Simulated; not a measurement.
**Al2HCl+ (doublet): one geometry, many settings**

Aim: run Al2HCl+ (doublet) at one geometry under a spread of methods and options, and see what each costs and gives.

Method: the settings change from run to run; program: unnamed code, Gaussian basis.

14 further runs of the same task are left out: 3 that didn't finish, 11 set aside as unsound or not needed.

## 1. The geometry

The geometry is a PBE0/def2-TZVP stationary point (not a proven minimum) of the parent state, kept for this charge and spin.

4 atoms, charge 1, spin multiplicity 2.

Atoms are counted from 1 here; the program's logs count them from 0.

Bond lengths: Al1–Al2 2.540 Å, Al2–Cl3 2.112 Å, Al2–H4 1.583 Å. Angles: Al1–Al2–Cl3 115.3°, Al1–Al2–H4 123.6°, Cl3–Al2–H4 121.1°.

## 2. CISD/6-31G

in.yaml

```yaml
crystal:
  periodic: [false, false, false]
  atoms:
    - {symbol: Al, position_ang: [0.000000, -0.394814, 2.233308]}
    - {symbol: Al, position_ang: [0.000000, 0.833312, 0.009660]}
    - {symbol: Cl, position_ang: [0.000000, -0.402256, -1.703598]}
    - {symbol: H, position_ang: [0.000000, 2.410685, -0.120119]}
basis:
  gaussian: {orbitals: 6-31G}
total_charge: 1
magnetization: {spin_polarized: false, initial_magnetization: 1}
correlation: {active_space: {ras: {orbitals: [6, 1, 19], electrons: 13, max_holes: 2, max_particles: 2}, fixed_orbitals: true}}
accuracy: high
scf: {lower_state_search: full}
```

The run is started by

```
> dft run in.yaml --threads 1 --pin off --events-out ev --progress --plain --max-ram 2393MiB
```

What it wrote:

```text
Functional definition: HF
  name "HF"
  cite "Fock, Z. Phys. 61, 126 (1930) doi:10.1007/BF01340294"
  parent pbe
  exchange = exact_x
  correlation = 0
893 factors; integrals over basis functions are off by at most 3.5e-9 eV
mean field evaluation 1: about -25673.3097 eV, gradient 2.4e1 eV
mean field evaluation 2: about -25673.3161 eV, gradient 2.4e1 eV
mean field evaluation 4: about -25676.5605 eV, gradient 2.2e0 eV
mean field evaluation 8: about -25676.7251 eV, gradient 1.4e-1 eV
mean field evaluation 16: about -25622.1875 eV, gradient 1.3e2 eV
mean field evaluation 32: about -25614.8620 eV, gradient 2.4e2 eV
mean field evaluation 64: about -25676.7257 eV, gradient 1.8e-8 eV
mean field evaluation 96: about -25674.7406 eV, gradient 1.6e1 eV
mean field evaluation 128: about -25676.7257 eV, gradient 2.0e-4 eV
mean field -25676.72571619 eV, -943.6022657603 hartree, gradient 6.2e-8 eV, S^2 0.750000; 8 other end points of the search recorded, 0 dependent functions left out
reference -25676.72571619 eV, -943.6022657603 hartree; 22, 21 occupied and 19, 20 virtual orbitals, 893 factors
state -25679.63783495 eV, -943.7092841506 hartree
Total energy: -25679.63783495 eV, -943.7092841506 hartree
```

Wall time 5 s (1 thread of Arm Neoverse N1, shared host).

From the report: 18,746 determinants.

## 3. CCSD on ROHF/def2-SVP

in.yaml: that of step 2 with these lines changed.

```diff
@@ -8,7 +8,7 @@
 basis:
-  gaussian: {orbitals: 6-31G}
+  gaussian: {orbitals: def2-SVP}
 total_charge: 1
 magnetization: {spin_polarized: false, initial_magnetization: 1}
-correlation: {active_space: {ras: {orbitals: [6, 1, 19], electrons: 13, max_holes: 2, max_particles: 2}, fixed_orbitals: true}}
-accuracy: high
+correlation: {method: ccsd, electrons: valence}
 scf: {lower_state_search: full}
+output: {forces: true}
```

The command is unchanged.

What it wrote (excerpt; [...] marks lines left out):

```text
Functional definition: HF
  name "HF"
  cite "Fock, Z. Phys. 61, 126 (1930) doi:10.1007/BF01340294"
  parent pbe
[...]
526 factors; integrals over basis functions are off by at most 1.3e-3 eV
[...]
mean field -25671.21283847 eV, -943.3996712409 hartree, gradient 1.3e-6 eV, S^2 0.750000; 10 other end points of the search recorded, 0 dependent functions left out
[...]
determinant -25671.21283847 eV, -943.3996712409 hartree, with singles and doubles -25677.96071330 eV, -943.6476510670 hartree
determinant -25669.47944555 eV, -943.3359702257 hartree, with singles and doubles -25676.43156497 eV, -943.5914559024 hartree
determinant -25669.11715264 eV, -943.3226562072 hartree, with singles and doubles -25676.05664355 eV, -943.5776777942 hartree
15 core orbitals not correlated: weight in the atoms' cores, before any rotation towards them, 1.000 or more for the frozen orbitals, at most 0.000 for the correlated occupied ones
reference -25671.21283847 eV, -943.3996712409 hartree; 7, 6 occupied and 37, 38 virtual orbitals, 526 factors
second order -5.73566159 eV of doubles, -0.05521952 eV of singles
cycle   1  -6.74877754 eV  change   -9.0e-4 eV  update   1.7e-3
[...]
cycle  12  -6.74952800 eV  change   -2.8e-8 eV  update   5.8e-7
[...]
Total energy: -25677.96236647 eV, -943.6477118197 hartree
Atom 0 at     0.000000    -0.394814     2.233308 Å, force    -0.000000    -0.719425     1.199640 eV/Å
Atom 1 at     0.000000     0.833312     0.009660 Å, force     0.000000     0.721258    -2.375087 eV/Å
Atom 2 at     0.000000    -0.402256    -1.703598 Å, force     0.000000     0.272825     0.857583 eV/Å
Atom 3 at     0.000000     2.410685    -0.120119 Å, force    -0.000000    -0.274659     0.317864 eV/Å
Dipole moment:    -0.000000    -0.013091     1.731005 e Å
```

It took 14 s on 1 thread of Arm Neoverse N1, shared host.

From the report: correlation -6.7495 eV; T1 0.030; largest double amplitude 0.05.

## 4. CASSCF(1,6)/STO-3G

in.yaml: that of step 3 with these lines changed.

```diff
@@ -8,7 +8,6 @@
 basis:
-  gaussian: {orbitals: def2-SVP}
+  gaussian: {orbitals: STO-3G}
 total_charge: 1
 magnetization: {spin_polarized: false, initial_magnetization: 1}
-correlation: {method: ccsd, electrons: valence}
-scf: {lower_state_search: full}
+correlation: {active_space: {window: {electrons: 1, orbitals: 6}}}
 output: {forces: true}
```

Launched as before.

What it wrote (excerpt; [...] marks lines left out):

```text
Functional definition: HF
  name "HF"
  cite "Fock, Z. Phys. 61, 126 (1930) doi:10.1007/BF01340294"
  parent pbe
[...]
291 factors; integrals over basis functions are off by at most 1.5e-4 eV
[...]
mean field -25390.80307994 eV, -933.0948026832 hartree, gradient 2.4e-6 eV, S^2 0.750000; 1 other end points of the search recorded, 0 dependent functions left out
reference -25390.80307994 eV, -933.0948026832 hartree; 22, 21 occupied and 6, 7 virtual orbitals, 291 factors
state -25390.80307994 eV, -933.0948026832 hartree
[...]
Total energy: -25390.80307994 eV, -933.0948026832 hartree
Atom 0 at     0.000000    -0.394814     2.233308 Å, force     0.000000     0.288635    -0.663440 eV/Å
Atom 1 at     0.000000     0.833312     0.009660 Å, force    -0.000000     1.560813    -0.829636 eV/Å
Atom 2 at     0.000000    -0.402256    -1.703598 Å, force     0.000000     0.559297     1.128258 eV/Å
Atom 3 at     0.000000     2.410685    -0.120119 Å, force     0.000000    -2.408745     0.364817 eV/Å
Dipole moment:    -0.000000     0.080092     2.375559 e Å
```

Wall time 0.72 s (1 thread of Arm Neoverse N1, shared host).

From the report: 6 determinants; active occupations 1.00, 0.00, 0.00, 0.00, 0.00, 0.00. With so small a space the active step adds no correlation: the energy is the mean field's.

## 5. HF/6-31G*

in.yaml: that of step 4 with these lines changed.

```diff
@@ -8,6 +8,6 @@
 basis:
-  gaussian: {orbitals: STO-3G}
+  gaussian: {orbitals: "6-31G*"}
 total_charge: 1
 magnetization: {spin_polarized: false, initial_magnetization: 1}
-correlation: {active_space: {window: {electrons: 1, orbitals: 6}}}
-output: {forces: true}
+hamiltonian: {xc: hf}
+output: {forces: true, orbitals: {seedname: orbitals}}
```

Same command.

What it wrote (excerpt; [...] marks lines left out):

```text
Functional definition: HF
  name "HF"
  cite "Fock, Z. Phys. 61, 126 (1930) doi:10.1007/BF01340294"
  parent pbe
[...]
526 factors; integrals over basis functions are off by at most 6.7e-4 eV
[...]
mean field -25678.24444779 eV, -943.6580781169 hartree, gradient 1.7e-5 eV, S^2 0.750000; 0 other end points of the search recorded, 0 dependent functions left out
[...]
reference -25678.24444779 eV, -943.6580781169 hartree; 22, 21 occupied and 37, 38 virtual orbitals, 526 factors
Total energy: -25678.24444779 eV, -943.6580781169 hartree
Atom 0 at     0.000000    -0.394814     2.233308 Å, force    -0.000000    -0.690503     1.137384 eV/Å
Atom 1 at     0.000000     0.833312     0.009660 Å, force     0.000000     0.792832    -2.218643 eV/Å
Atom 2 at     0.000000    -0.402256    -1.703598 Å, force     0.000000     0.236965     0.784262 eV/Å
Atom 3 at     0.000000     2.410685    -0.120119 Å, force    -0.000000    -0.339294     0.296997 eV/Å
Dipole moment:     0.000000    -0.005487     1.991438 e Å
```

It took 1.4 s on 1 thread of Arm Neoverse N1, shared host.

## 6. HF/cc-pVDZ

in.yaml: that of step 5 with these lines changed.

```diff
@@ -8,3 +8,3 @@
 basis:
-  gaussian: {orbitals: "6-31G*"}
+  gaussian: {orbitals: cc-pVDZ, point_charges: [{charge: 1.00, position_ang: [4.539, -0.917, 0.495]}]}
 total_charge: 1
@@ -12,2 +12,2 @@
 hamiltonian: {xc: hf}
-output: {forces: true, orbitals: {seedname: orbitals}}
+output: {orbitals: {seedname: orbitals}}
```

The command is unchanged.

What it wrote:

```text
Functional definition: HF
  name "HF"
  cite "Fock, Z. Phys. 61, 126 (1930) doi:10.1007/BF01340294"
  parent pbe
  exchange = exact_x
  correlation = 0
600 factors; integrals over basis functions are off by at most 8.8e-4 eV
mean field evaluation 1: about -25673.1236 eV, gradient 2.5e1 eV
mean field evaluation 2: about -25673.1266 eV, gradient 2.5e1 eV
mean field evaluation 4: about -25676.4993 eV, gradient 2.2e0 eV
mean field evaluation 8: about -25676.6291 eV, gradient 2.6e-1 eV
mean field evaluation 16: about -25590.1657 eV, gradient 2.6e2 eV
mean field evaluation 32: about -25675.8614 eV, gradient 2.7e0 eV
mean field -25676.63391525 eV, -943.5988921380 hartree, gradient 4.5e-5 eV, S^2 0.750000; 0 other end points of the search recorded, 0 dependent functions left out
reference -25676.63391525 eV, -943.5988921380 hartree; 22, 21 occupied and 37, 38 virtual orbitals, 600 factors
Total energy: -25676.63391525 eV, -943.5988921380 hartree
```

Wall time 1.5 s (1 thread of Arm Neoverse N1, shared host).

## 7. BCCD(T) on ROHF/STO-3G

in.yaml: that of step 6 with these lines changed.

```diff
@@ -8,6 +8,5 @@
 basis:
-  gaussian: {orbitals: cc-pVDZ, point_charges: [{charge: 1.00, position_ang: [4.539, -0.917, 0.495]}]}
+  gaussian: {orbitals: STO-3G}
 total_charge: 1
 magnetization: {spin_polarized: false, initial_magnetization: 1}
-hamiltonian: {xc: hf}
-output: {orbitals: {seedname: orbitals}}
+correlation: {method: bccd_t, electrons: valence}
```

The command is unchanged.

What it wrote (excerpt; [...] marks lines left out):

```text
Functional definition: HF
  name "HF"
  cite "Fock, Z. Phys. 61, 126 (1930) doi:10.1007/BF01340294"
  parent pbe
[...]
291 factors; integrals over basis functions are off by at most 1.5e-4 eV
[...]
mean field -25390.80307994 eV, -933.0948026832 hartree, gradient 2.4e-6 eV, S^2 0.750000; 1 other end points of the search recorded, 0 dependent functions left out
[...]
15 core orbitals not correlated: weight in the atoms' cores, before any rotation towards them, 0.999 or more for the frozen orbitals, at most 0.000 for the correlated occupied ones
reference -25390.80307994 eV, -933.0948026832 hartree; 7, 6 occupied and 6, 7 virtual orbitals, 291 factors
second order -1.25141830 eV of doubles, -0.07457362 eV of singles
cycle   1  -1.72774621 eV  change   -4.0e-1 eV  update   7.4e-2
[...]
cycle  11  -1.99744107 eV  change   -6.3e-6 eV  update   1.0e-5
perturbative correction -0.04376055 eV, -0.0016081707 hartree
Total energy: -25392.84428156 eV, -933.1698154591 hartree
```

Wall time 0.93 s (1 thread of Arm Neoverse N1, shared host).

From the report: correlation -2.0412 eV; largest double amplitude 0.07.

## 8. CCSD on ROHF/cc-pVDZ

in.yaml: that of step 7 with these lines changed.

```diff
@@ -8,5 +8,7 @@
 basis:
-  gaussian: {orbitals: STO-3G}
+  gaussian: {orbitals: cc-pVDZ}
 total_charge: 1
 magnetization: {spin_polarized: false, initial_magnetization: 1}
-correlation: {method: bccd_t, electrons: valence}
+correlation: {method: ccsd, electrons: outside_noble_gas}
+accuracy: high
+output: {forces: true}
```

The command is unchanged.

What it wrote (excerpt; [...] marks lines left out):

```text
Functional definition: HF
  name "HF"
  cite "Fock, Z. Phys. 61, 126 (1930) doi:10.1007/BF01340294"
  parent pbe
[...]
1261 factors; integrals over basis functions are off by at most 3.5e-9 eV
[...]
mean field -25679.61383061 eV, -943.7084020076 hartree, gradient 1.5e-8 eV, S^2 0.750000; 2 other end points of the search recorded, 0 dependent functions left out
[...]
determinant -25679.61383061 eV, -943.7084020076 hartree, with singles and doubles -25686.42478957 eV, -943.9587001326 hartree
determinant -25677.89578531 eV, -943.6452650074 hartree, with singles and doubles -25684.95216530 eV, -943.9045821890 hartree
determinant -25677.49958490 eV, -943.6307049108 hartree, with singles and doubles -25684.53760940 eV, -943.8893475407 hartree
15 core orbitals not correlated: weight in the atoms' cores, before any rotation towards them, 1.000 or more for the frozen orbitals, at most 0.000 for the correlated occupied ones
reference -25679.61383061 eV, -943.7084020076 hartree; 7, 6 occupied and 37, 38 virtual orbitals, 1261 factors
second order -5.78235677 eV of doubles, -0.05624451 eV of singles
cycle   1  -6.81189956 eV  change   -9.4e-4 eV  update   1.8e-3
[...]
cycle  23  -6.81274127 eV  change  -5.3e-11 eV  update   1.1e-9
[...]
Total energy: -25686.42657189 eV, -943.9587656316 hartree
Atom 0 at     0.000000    -0.394814     2.233308 Å, force    -0.000000    -0.855032     1.419014 eV/Å
Atom 1 at     0.000000     0.833312     0.009660 Å, force     0.000000     1.023005    -2.162018 eV/Å
Atom 2 at     0.000000    -0.402256    -1.703598 Å, force    -0.000000    -0.044224     0.440368 eV/Å
Atom 3 at     0.000000     2.410685    -0.120119 Å, force    -0.000000    -0.123749     0.302635 eV/Å
Dipole moment:     0.000000    -0.003028     1.733684 e Å
```

Run time: 34 s. Hardware: 1 thread of Arm Neoverse N1, shared host; peak memory 0.31 GiB.

From the report: correlation -6.8127 eV; T1 0.030; largest double amplitude 0.05.

## 9. HF/STO-3G

in.yaml: that of step 8 with these lines changed.

```diff
@@ -8,7 +8,6 @@
 basis:
-  gaussian: {orbitals: cc-pVDZ}
+  gaussian: {orbitals: STO-3G}
 total_charge: 1
 magnetization: {spin_polarized: false, initial_magnetization: 1}
-correlation: {method: ccsd, electrons: outside_noble_gas}
-accuracy: high
-output: {forces: true}
+hamiltonian: {xc: hf}
+output: {orbitals: {seedname: orbitals}}
```

The command is unchanged.

What it wrote:

```text
Functional definition: HF
  name "HF"
  cite "Fock, Z. Phys. 61, 126 (1930) doi:10.1007/BF01340294"
  parent pbe
  exchange = exact_x
  correlation = 0
291 factors; integrals over basis functions are off by at most 1.5e-4 eV
mean field evaluation 1: about -25387.6535 eV, gradient 1.7e1 eV
mean field evaluation 2: about -25387.6649 eV, gradient 1.7e1 eV
mean field evaluation 4: about -25390.6927 eV, gradient 1.7e0 eV
mean field evaluation 8: about -25390.8050 eV, gradient 3.4e-3 eV
mean field evaluation 16: about -25386.9011 eV, gradient 5.5e0 eV
mean field -25390.80307994 eV, -933.0948026832 hartree, gradient 1.5e-5 eV, S^2 0.750000; 0 other end points of the search recorded, 0 dependent functions left out
reference -25390.80307994 eV, -933.0948026832 hartree; 22, 21 occupied and 6, 7 virtual orbitals, 291 factors
Total energy: -25390.80307994 eV, -933.0948026832 hartree
```

It took 0.24 s on 1 thread of Arm Neoverse N1, shared host.

## 10. BCCD on UHF/STO-3G

in.yaml: that of step 9 with these lines changed.

```diff
@@ -10,4 +10,5 @@
 total_charge: 1
-magnetization: {spin_polarized: false, initial_magnetization: 1}
-hamiltonian: {xc: hf}
-output: {orbitals: {seedname: orbitals}}
+magnetization: {spin_polarized: true, initial_magnetization: 1}
+correlation: {method: bccd, electrons: valence, diis_vectors: 4}
+scf: {lower_state_search: light}
+output: {forces: true}
```

Launched as before.

What it wrote (excerpt; [...] marks lines left out):

```text
Functional definition: HF
  name "HF"
  cite "Fock, Z. Phys. 61, 126 (1930) doi:10.1007/BF01340294"
  parent pbe
[...]
291 factors; integrals over basis functions are off by at most 1.5e-4 eV
[...]
mean field -25390.96377648 eV, -933.1007081721 hartree, gradient 8.3e-6 eV, S^2 0.781042; 2 other end points of the search recorded, 0 dependent functions left out
15 core orbitals not correlated: weight in the atoms' cores, before any rotation towards them, 0.999 or more for the frozen orbitals, at most 0.000 for the correlated occupied ones
reference -25390.96377648 eV, -933.1007081721 hartree; 7, 6 occupied and 6, 7 virtual orbitals, 291 factors
second order -1.18263857 eV of doubles, -0.00000000 eV of singles
cycle   1  -1.55001411 eV  change   -3.7e-1 eV  update   7.2e-2
[...]
cycle  16  -1.83730827 eV  change   -6.2e-7 eV  update   1.1e-6
[...]
Total energy: -25392.80108474 eV, -933.1682280056 hartree
Atom 0 at     0.000000    -0.394814     2.233308 Å, force    -0.000000    -0.057159    -0.009318 eV/Å
Atom 1 at     0.000000     0.833312     0.009660 Å, force    -0.000000     1.061421    -1.170396 eV/Å
Atom 2 at     0.000000    -0.402256    -1.703598 Å, force    -0.000000     0.444518     0.914685 eV/Å
Atom 3 at     0.000000     2.410685    -0.120119 Å, force     0.000000    -1.448781     0.265030 eV/Å
Dipole moment:    -0.000000     0.071155     2.274184 e Å
```

Wall time 1.1 s (1 thread of Arm Neoverse N1, shared host).

From the report: ⟨S²⟩ of the determinant 0.781 (pure doublet: 0.75); correlation -1.8373 eV; largest double amplitude 0.07.

## 11. The runs in one table

Where basis and cores are those of an earlier UCCSDT(Q)/cc-pVDZ run (-25686.6392 eV), and the state is the same kind, the miss against it is given.

```csv
level,correlated,functions,energy (eV),from UCCSDT(Q) (meV),time
CISD/6-31G,outside noble gas,41,-25679.6378,,5 s
CCSD on ROHF/def2-SVP,valence,59,-25677.9624,,14 s
"CASSCF(1,6)/STO-3G",,28,-25390.8031,,0.72 s
HF/6-31G*,,59,-25678.2444,,1.4 s
HF/cc-pVDZ (beside a point charge),,59,-25676.6339,,1.5 s
BCCD(T) on ROHF/STO-3G,valence,28,-25392.8443,,0.93 s
CCSD on ROHF/cc-pVDZ,outside noble gas,59,-25686.4266,212.6,34 s
HF/STO-3G,,28,-25390.8031,,0.24 s
BCCD on UHF/STO-3G,valence,28,-25392.8011,,1.1 s
```

## 12. Summary of results

| quantity | value |
| --- | --- |
| runs | 9 |
| quickest | HF/STO-3G, 0.24 s |
| slowest | CCSD on ROHF/cc-pVDZ, 34 s |

In words: Total energies in different bases, with other cores or another treatment of relativity can't be set against each other. CCSD on ROHF/cc-pVDZ took 142 times as long as HF/STO-3G; the jobs differ in more than the method.
